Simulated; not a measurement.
# SiClF (triplet): correlated methods under varied settings

Aim: run SiClF (triplet) at one geometry under a spread of methods and options, and see what each costs and gives.

Computed with an electronic-structure code, Gaussian basis. Level: the settings change from run to run.

35 further runs of the same task are left out: 17 for a known fault of the program, 8 that didn't finish, 10 set aside as unsound or not needed.

## (1) The geometry

The geometry is a PBE0/def2-TZVP stationary point (not a proven minimum).

3 atoms, charge 0, spin multiplicity 3.

Atoms are counted from 1 here; the program's logs count them from 0.

Bond lengths: Cl1–Si2 2.041 Å, Si2–F3 1.602 Å. Angles: Cl1–Si2–F3 116.3°.

## (2) CCSD on UHF/cc-pVDZ

in.yaml reads:

```yaml
crystal:
  periodic: [false, false, false]
  atoms:
    - {symbol: Cl, position_ang: [0.000000, -0.165216, 1.357873]}
    - {symbol: Si, position_ang: [0.000000, 0.563381, -0.548185]}
    - {symbol: F, position_ang: [0.000000, -0.524541, -1.723546]}
basis:
  gaussian: {orbitals: cc-pVDZ}
magnetization: {spin_polarized: true, initial_magnetization: 2}
correlation: {method: ccsd, electrons: valence, diis_vectors: 1}
accuracy: high
output: {forces: true}
```

The run is started by

```
dft run in.yaml --threads 1 --pin off --events-out ev --progress --plain --max-ram 2393MiB
```

The log of the run (excerpt; [...] marks lines left out):

```text
Functional definition: HF
  name "HF"
  cite "Fock, Z. Phys. 61, 126 (1930) doi:10.1007/BF01340294"
  parent pbe
[...]
1011 factors; integrals over basis functions are off by at most 3.5e-9 eV
[...]
mean field -23071.95096962 eV, -847.8785594035 hartree, gradient 2.2e-8 eV, S^2 2.004624; 0 other end points of the search recorded, 0 dependent functions left out
11 core orbitals not correlated: weight in the atoms' cores, before any rotation towards them, 1.000 or more for the frozen orbitals, at most 0.000 for the correlated occupied ones
reference -23071.95096962 eV, -847.8785594035 hartree; 10, 8 occupied and 29, 31 virtual orbitals, 1011 factors
second order -10.20952296 eV of doubles, -0.00000000 eV of singles
cycle   1  -10.43292685 eV  change   -2.2e-1 eV  update   7.8e-2
[...]
cycle  35  -10.72650018 eV  change   9.3e-10 eV  update   1.2e-9
[...]
Total energy: -23082.67746980 eV, -848.2727510146 hartree
Atom 0 at     0.000000    -0.165216     1.357873 Å, force     0.000000    -0.284688     0.790057 eV/Å
Atom 1 at     0.000000     0.563381    -0.548185 Å, force    -0.000000     1.627646     0.691173 eV/Å
Atom 2 at     0.000000    -0.524541    -1.723546 Å, force     0.000000    -1.342958    -1.481230 eV/Å
Dipole moment:     0.000000     0.271328     0.019835 e Å
```

Run time: 14 s. Hardware: 1 thread of Arm Neoverse V1, shared host.

From the report: ⟨S²⟩ of the determinant 2.005 (pure triplet: 2.00); correlation -10.7265 eV; T1 0.016; largest double amplitude 0.04.

## (3) CISD/cc-pVDZ

in.yaml reads:

```yaml
crystal:
  periodic: [false, false, false]
  atoms:
    - {symbol: Cl, position_ang: [0.000000, -0.165216, 1.357873]}
    - {symbol: Si, position_ang: [0.000000, 0.563381, -0.548185]}
    - {symbol: F, position_ang: [0.000000, -0.524541, -1.723546]}
basis:
  gaussian: {orbitals: cc-pVDZ}
magnetization: {spin_polarized: false, initial_magnetization: 2}
correlation: {active_space: {ras: {orbitals: [8, 2, 29], electrons: 18, max_holes: 2, max_particles: 2}, fixed_orbitals: true}}
accuracy: high
```

Launched as before.

The log of the run:

```text
Functional definition: HF
  name "HF"
  cite "Fock, Z. Phys. 61, 126 (1930) doi:10.1007/BF01340294"
  parent pbe
  exchange = exact_x
  correlation = 0
1011 factors; integrals over basis functions are off by at most 3.5e-9 eV
mean field evaluation 1: about -23070.0167 eV, gradient 2.4e1 eV
mean field evaluation 2: about -23070.0571 eV, gradient 2.4e1 eV
mean field evaluation 4: about -23071.8410 eV, gradient 2.2e0 eV
mean field evaluation 8: about -23071.9023 eV, gradient 2.1e-1 eV
mean field evaluation 16: about -23071.9026 eV, gradient 2.6e-8 eV
mean field -23071.90258570 eV, -847.8767813274 hartree, gradient 2.9e-8 eV, S^2 2.000000; 0 other end points of the search recorded, 0 dependent functions left out
reference -23071.90258570 eV, -847.8767813274 hartree; 21, 19 occupied and 29, 31 virtual orbitals, 1011 factors
state -23081.69068646 eV, -848.2364873955 hartree
Total energy: -23081.69068646 eV, -848.2364873955 hartree
```

Wall time 18 s (1 thread of Arm Neoverse V1, shared host).

From the report: 230,824 determinants.

## (4) HF/def2-mTZVP

in.yaml reads:

```yaml
crystal:
  periodic: [false, false, false]
  atoms:
    - {symbol: Cl, position_ang: [0.000000, -0.165216, 1.357873]}
    - {symbol: Si, position_ang: [0.000000, 0.563381, -0.548185]}
    - {symbol: F, position_ang: [0.000000, -0.524541, -1.723546]}
basis:
  gaussian: {orbitals: def2-mTZVP}
magnetization: {spin_polarized: true, initial_magnetization: 2}
hamiltonian: {xc: hf}
accuracy: high
scf: {lower_state_search: off}
output: {orbitals: {seedname: orbitals}}
```

Launched as before.

The log of the run:

```text
Functional definition: HF
  name "HF"
  cite "Fock, Z. Phys. 61, 126 (1930) doi:10.1007/BF01340294"
  parent pbe
  exchange = exact_x
  correlation = 0
these checks for a lower state are left out or cut short: stability, starts, cluster_reference, orbital_swaps, neighbouring_geometries, increment
1056 factors; integrals over basis functions are off by at most 3.6e-9 eV
mean field evaluation 1: about -23071.4288 eV, gradient 1.9e1 eV
mean field evaluation 2: about -23071.4358 eV, gradient 1.9e1 eV
mean field evaluation 4: about -23073.2797 eV, gradient 2.5e0 eV
mean field evaluation 8: about -23073.4088 eV, gradient 2.3e-1 eV
mean field -23073.40989855 eV, -847.9321740528 hartree, gradient 5.0e-8 eV, S^2 2.004499; 0 other end points of the search recorded, 0 dependent functions left out
reference -23073.40989855 eV, -847.9321740528 hartree; 21, 19 occupied and 42, 44 virtual orbitals, 1056 factors
Total energy: -23073.40989855 eV, -847.9321740528 hartree
Checks for a lower state left out: stability, starts, cluster_reference, orbital_swaps, neighbouring_geometries, increment
```

Wall time 0.9 s (1 thread of Arm Neoverse V1, shared host).

From the report: ⟨S²⟩ of the determinant 2.004 (pure triplet: 2.00).

## (5) CISD/def2-mTZVP

in.yaml reads:

```yaml
crystal:
  periodic: [false, false, false]
  atoms:
    - {symbol: Cl, position_ang: [0.000000, -0.165216, 1.357873]}
    - {symbol: Si, position_ang: [0.000000, 0.563381, -0.548185]}
    - {symbol: F, position_ang: [0.000000, -0.524541, -1.723546]}
basis:
  gaussian: {orbitals: def2-mTZVP}
magnetization: {spin_polarized: false, initial_magnetization: 2}
hamiltonian: {pseudopotentials: {relativity: scalar}}
correlation: {active_space: {ras: {orbitals: [8, 2, 42], electrons: 18, max_holes: 2, max_particles: 2}, fixed_orbitals: true}}
```

Same command.

The log of the run:

```text
Functional definition: HF
  name "HF"
  cite "Fock, Z. Phys. 61, 126 (1930) doi:10.1007/BF01340294"
  parent pbe
  exchange = exact_x
  correlation = 0
514 factors; integrals over basis functions are off by at most 1.2e-3 eV
mean field evaluation 1: about -23122.3934 eV, gradient 2.6e1 eV
mean field evaluation 2: about -23122.3964 eV, gradient 2.6e1 eV
mean field evaluation 4: about -23124.2891 eV, gradient 2.3e0 eV
mean field evaluation 8: about -23124.3461 eV, gradient 2.1e-1 eV
mean field -23124.34636926 eV, -849.8040548254 hartree, gradient 7.8e-6 eV, S^2 2.000000; 0 other end points of the search recorded, 0 dependent functions left out
reference -23124.34636926 eV, -849.8040548254 hartree; 21, 19 occupied and 42, 44 virtual orbitals, 514 factors
state -23134.33666132 eV, -850.1711912870 hartree
Total energy: -23134.33666132 eV, -850.1711912870 hartree
Relativity: scalar
```

It took 33 s on 1 thread of Arm Neoverse V1, shared host; peak memory 0.29 GiB.

From the report: 482,598 determinants.

## (6) CISD/cc-pVDZ

in.yaml reads:

```yaml
crystal:
  periodic: [false, false, false]
  atoms:
    - {symbol: Cl, position_ang: [0.000000, -0.165216, 1.357873]}
    - {symbol: Si, position_ang: [0.000000, 0.563381, -0.548185]}
    - {symbol: F, position_ang: [0.000000, -0.524541, -1.723546]}
basis:
  gaussian: {orbitals: cc-pVDZ}
magnetization: {spin_polarized: false, initial_magnetization: 2}
correlation: {active_space: {ras: {orbitals: [8, 2, 29], electrons: 18, max_holes: 2, max_particles: 2}, fixed_orbitals: true}}
accuracy: high
output: {forces: true}
```

Same command.

The log of the run (excerpt; [...] marks lines left out):

```text
Functional definition: HF
  name "HF"
  cite "Fock, Z. Phys. 61, 126 (1930) doi:10.1007/BF01340294"
  parent pbe
[...]
1011 factors; integrals over basis functions are off by at most 3.5e-9 eV
[...]
mean field -23071.90258570 eV, -847.8767813274 hartree, gradient 2.9e-8 eV, S^2 2.000000; 0 other end points of the search recorded, 0 dependent functions left out
reference -23071.90258570 eV, -847.8767813274 hartree; 21, 19 occupied and 29, 31 virtual orbitals, 1011 factors
state -23081.69068646 eV, -848.2364873955 hartree
[...]
Total energy: -23081.69068646 eV, -848.2364873955 hartree
Atom 0 at     0.000000    -0.165216     1.357873 Å, force     0.000000    -0.245978     0.640139 eV/Å
Atom 1 at     0.000000     0.563381    -0.548185 Å, force     0.000000     1.441801     0.649549 eV/Å
Atom 2 at     0.000000    -0.524541    -1.723546 Å, force     0.000000    -1.195824    -1.289688 eV/Å
Dipole moment:    -0.000000     0.298360     0.005855 e Å
```

Run time: 29 s. Hardware: 1 thread of Arm Neoverse V1, shared host.

From the report: 230,824 determinants.

## (7) The runs in one table

Where basis and cores are those of an earlier UCCSDT(Q)/cc-pVDZ run (-23082.9426 eV), and the state is the same kind, the miss against it is given.

```
                           level         correlated  functions  energy (eV)  from UCCSDT(Q) (meV)   time
             CCSD on UHF/cc-pVDZ            valence         50  -23082.6775                 265.1   14 s
                    CISD/cc-pVDZ  outside noble gas         50  -23081.6907                1251.9   18 s
                   HF/def2-mTZVP                            63  -23073.4099                        0.9 s
CISD/def2-mTZVP (relativity set)  outside noble gas         63  -23134.3367                         33 s
                    CISD/cc-pVDZ  outside noble gas         50  -23081.6907                1251.9   29 s
```

## (8) Results

| quantity | value |
| --- | --- |
| runs | 5 |
| quickest | HF/def2-mTZVP, 0.9 s |
| slowest | CISD/def2-mTZVP (relativity set), 33 s |

**Reading.** Total energies in different bases, with other cores or another treatment of relativity can't be set against each other. CISD/def2-mTZVP (relativity set) took 37 times as long as HF/def2-mTZVP; the jobs differ in more than the method. Among the correlated runs with a miss given, it spans +265 to +1252 meV.
